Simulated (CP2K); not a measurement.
# PF3 (phosphorus trifluoride) at PM6

Aim: the energy change on altering one bond length of PF3 (phosphorus trifluoride) at PM6, from 2 runs. 

The results are computed with CP2K 2026.2.

4 further runs of the same task are left out: 2 that didn't finish, 2 set aside as unsound or not needed.

**Measured values to compare with.**

From NIST CCCBDB, for the gas: dipole moment 1.03 D.

How close the calculation comes is told below.

**1. The system as given**

The species is PF3 (4 atoms), meant as a singlet with charge 0. SMILES: `FP(F)F`. The shape is that of a PBE0-D4/def2-TZVP optimisation.

Bond lengths: F1–P2 1.572 Å, P2–F3 1.572 Å, P2–F4 1.572 Å. Angles: F1–P2–F3 97.6°, F1–P2–F4 97.6°, F3–P2–F4 97.6°.

**2. A single-point energy at PM6**

Input file run.inp:

```
&GLOBAL
  PROJECT run
  RUN_TYPE ENERGY
  PRINT_LEVEL MEDIUM
&END GLOBAL

&FORCE_EVAL
  METHOD QS
  &DFT
    &QS
      METHOD PM6
      EPS_DEFAULT 1.0E-10
      &SE
        &COULOMB
          CUTOFF [angstrom] 50
          RC_RANGE [angstrom] 0
        &END COULOMB
        &EXCHANGE
          CUTOFF [angstrom] 50
          RC_RANGE [angstrom] 0
        &END EXCHANGE
      &END SE
    &END QS
    &POISSON
      PERIODIC NONE
      POISSON_SOLVER ANALYTIC
    &END POISSON
    &SCF
      SCF_GUESS ATOMIC
      EPS_SCF 1.0E-06
      MAX_SCF 50
      &OT
        MINIMIZER DIIS
        PRECONDITIONER FULL_SINGLE_INVERSE
      &END OT
      &OUTER_SCF
        EPS_SCF 1.0E-06
        MAX_SCF 10
      &END OUTER_SCF
    &END SCF
    # extra output
    &PRINT
      &MOMENTS
        PERIODIC F
        REFERENCE COM
        MAX_MOMENT 1
      &END MOMENTS
      &MO_CUBES
        NLUMO 5
        NHOMO -1
        WRITE_CUBE F
      &END MO_CUBES
      &HIRSHFELD OFF
      &END HIRSHFELD
    &END PRINT
  &END DFT
  # atoms, cell and kinds
  &SUBSYS
    &CELL
      ABC 9.9 9.7 9.6
      PERIODIC NONE
    &END CELL
    &COORD
      F      0.834400    -0.663200     0.874500
      P     -0.297500     0.314600     0.392300
      F     -1.061900    -0.696500    -0.536900
      F      0.525000     1.045200    -0.730000
    &END COORD
    &TOPOLOGY
      &CENTER_COORDINATES
      &END CENTER_COORDINATES
    &END TOPOLOGY
  &END SUBSYS
&END FORCE_EVAL
```

The run is started by

```sh
$ OMP_NUM_THREADS=1 cp2k.psmp run.inp > run.out
```

The program printed:

```text
CP2K| version string:                                       CP2K version 2026.2
[...]
 GLOBAL| Method name                                                        CP2K
[...]
 GLOBAL| Run type                                                         ENERGY
[...]
                             - Atoms:                                          4
[...]
                             - Spherical basis functions:                     21
[...]
 Number of electrons:                                                         26
[...]
     1 OT DIIS     0.80E-01    0.0     0.35786004       -54.6302445045 -5.46E+01
[...]
    44 OT DIIS     0.80E-01    0.0     0.00000091       -57.3199693135 -4.29E-11
  *** SCF run converged in    44 steps ***
  Core-core repulsion energy [eV]:                           1544.03873040408075
  Core Hamiltonian energy [eV]:                             -2636.54868291349612
  Two-electron integral energy [eV]:                         -934.49147025483148
  Electronic energy [eV]:                                   -3103.79441804091175
  Total energy [eV]:                                        -1559.75568763683123
  Atomic reference energy [eV]:                              1549.87515369027642
  Heat of formation [kcal/mol]:                              -227.85054373178536
[...]
 SE_DIPOLE| Moment [Debye]          0.81229774      -0.85915966      -1.07159400
 SE_DIPOLE| Derivative [a.u.]       0.00000000       0.00000000       0.00000000
 *** WARNING in qs_scf_post_se.F:140 :: Printing of MO cube files not ***
 *** implemented for Semi-Empirical method.                           ***
 ENERGY| Total FORCE_EVAL ( QS ) energy [hartree]            -57.319969313542451
[...]
```

It took 0.44 s on 1 thread of Arm Neoverse V2, shared host.

**3. The distorted shape at the same level**

Input file qs.inp:

```
&FORCE_EVAL
    METHOD QUICKSTEP
    &DFT
        # Quickstep
        &QS
            METHOD PM6
            EPS_DEFAULT 1.0E-10
            &SE
                &COULOMB
                    CUTOFF [angstrom] 50
                    RC_RANGE [angstrom] 0
                &END COULOMB
                &EXCHANGE
                    CUTOFF [angstrom] 50
                    RC_RANGE [angstrom] 0
                &END EXCHANGE
            &END SE
        &END QS
        &POISSON
            PERIODIC NONE
            POISSON_SOLVER ANALYTIC
        &END POISSON
        # self-consistent field
        &SCF
            SCF_GUESS ATOMIC
            EPS_SCF 1.0E-06
            MAX_SCF 50
            &OT
                MINIMIZER DIIS
                PRECONDITIONER FULL_SINGLE_INVERSE
            &END OT
            &OUTER_SCF
                EPS_SCF 1.0E-06
                MAX_SCF 10
            &END OUTER_SCF
        &END SCF
        &PRINT
            &MOMENTS
                PERIODIC F
                REFERENCE COM
                MAX_MOMENT 1
            &END MOMENTS
            &MO_CUBES
                NLUMO 5
                NHOMO -1
                WRITE_CUBE F
            &END MO_CUBES
            &HIRSHFELD OFF
            &END HIRSHFELD
        &END PRINT
    &END DFT
    # atoms, cell and kinds
    &SUBSYS
        # vacuum box
        &CELL
            ABC 10 10.1 10.2
            PERIODIC NONE
        &END CELL
        &COORD
            F      0.423128    -1.028519     1.435680
            P     -0.708772    -0.050719     0.953480
            F     -1.473172    -1.061819     0.024280
            F      0.525000     1.045200    -0.730000
        &END COORD
        &TOPOLOGY
            &CENTER_COORDINATES
            &END CENTER_COORDINATES
        &END TOPOLOGY
    &END SUBSYS
&END FORCE_EVAL

&GLOBAL
    PROJECT_NAME qs
    RUN_TYPE ENERGY
    PRINT_LEVEL MEDIUM
&END GLOBAL
```

The run is started by

```sh
$ OMP_NUM_THREADS=1 cp2k.psmp -i qs.inp -o qs.out
```

The program printed:

```text
CP2K| version string:                                       CP2K version 2026.2
[...]
 GLOBAL| Method name                                                        CP2K
[...]
 GLOBAL| Run type                                                         ENERGY
[...]
                             - Atoms:                                          4
[...]
                             - Spherical basis functions:                     21
[...]
 Number of electrons:                                                         26
[...]
     1 OT DIIS     0.80E-01    0.0     0.34814733       -54.7481249242 -5.47E+01
[...]
     6 OT DIIS     0.80E-01    0.0     0.00000070       -57.1977365840 -2.48E-10
  *** SCF run converged in     6 steps ***
  Core-core repulsion energy [eV]:                           1384.22143494437410
  Core Hamiltonian energy [eV]:                             -2633.41557734832531
  Two-electron integral energy [eV]:                         -614.47084701681194
  Electronic energy [eV]:                                   -2940.65100085673112
  Total energy [eV]:                                        -1556.42956591235702
  Atomic reference energy [eV]:                              1549.87515369027642
  Heat of formation [kcal/mol]:                              -151.14834853272754
[...]
 SE_DIPOLE| Moment [Debye]          2.90845671       1.53314476      -3.94431667
 SE_DIPOLE| Derivative [a.u.]       0.00000000       0.00000000       0.00000000
 *** WARNING in qs_scf_post_se.F:140 :: Printing of MO cube files not ***
 *** implemented for Semi-Empirical method.                           ***
 ENERGY| Total FORCE_EVAL ( QS ) energy [hartree]            -57.197736583961046
[...]
```

It took 0.48 s on 1 thread of Arm Neoverse V2, shared host.

**4. What came out**

At PM6:

| quantity | value |
| --- | --- |
| first shape: total energy | -57.31997 Eh |
| first shape: dipole moment | 1.60 D |
| first shape: heat of formation | -227.9 kcal/mol |
| distorted shape: total energy | -57.19774 Eh |
| distorted shape: dipole moment | 5.13 D |
| distorted shape: heat of formation | -151.1 kcal/mol |
| energy change with the P2–F4 bond stretched from 1.572 to 2.357 Å | 3.326 eV |

With the P2–F4 bond stretched from 1.572 to 2.357 Å the energy rises by 3.33 eV (77 kcal/mol). The first shape isn't relaxed at this level, so the change isn't measured from a minimum. A restricted reference can't describe the breaking bond well at this length. Experiment gives 1.03 D for the dipole moment (NIST CCCBDB), so the computed value is 0.57 D (55 %) too high.
